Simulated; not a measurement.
## Band gap of wurtzite BeO: levels of theory against measurement

Reference value: 11.29 eV (measured, zero-point renormalisation of 699 meV (computed, non-adiabatic AHC, without the lattice-expansion part) added back here; inputs from Miglio et al. (2020), arXiv:2011.12765).

Q: What do LDA, PBE, rVV10, r²SCAN+rVV10, dielectric-dependent PBE hybrid give, and how far is each from the reference?

A: 
```json
[
 {"level (code)": "LDA", "value (eV)": "7.54 (direct)", "cell (Å³/atom)": "6.90", "error (eV)": "-3.75"},
 {"level (code)": "PBE", "value (eV)": "7.61 (direct)", "cell (Å³/atom)": "6.90", "error (eV)": "-3.68"},
 {"level (code)": "rVV10", "value (eV)": "7.45 (direct)", "cell (Å³/atom)": "7.05", "error (eV)": "-3.84"},
 {"level (code)": "r²SCAN+rVV10", "value (eV)": "8.54 (direct)", "cell (Å³/atom)": "6.82", "error (eV)": "-2.75"},
 {"level (code)": "dielectric-dependent PBE hybrid", "value (eV)": "11.02 (direct)", "cell (Å³/atom)": "6.90", "error (eV)": "-0.27"}
]
```

Of the ranked levels dielectric-dependent PBE hybrid (-0.27 eV) comes nearest. Farthest off among them: rVV10 (-3.84 eV). Of the ranked levels only dielectric-dependent PBE hybrid lands within 1 eV. All 5 levels lie below the reference.

Density-functional gaps are differences of (generalised) Kohn–Sham levels of a static lattice; semilocal ones lie below quasiparticle gaps as a rule. Measured gaps hold zero-point and thermal shifts unless a correction is named.  Values are at the measured cell; rVV10 at the level's own equilibrium cell; r²SCAN+rVV10 at the level's own relaxed cell. Cutoffs and k meshes differ between the levels. The program's density-functional and Hartree–Fock values are scalar-relativistic unless marked +SOC, with PAW data made under PBE.

Differences are worked out from the printed values.

The program is a quantum-chemistry and plane-wave code.
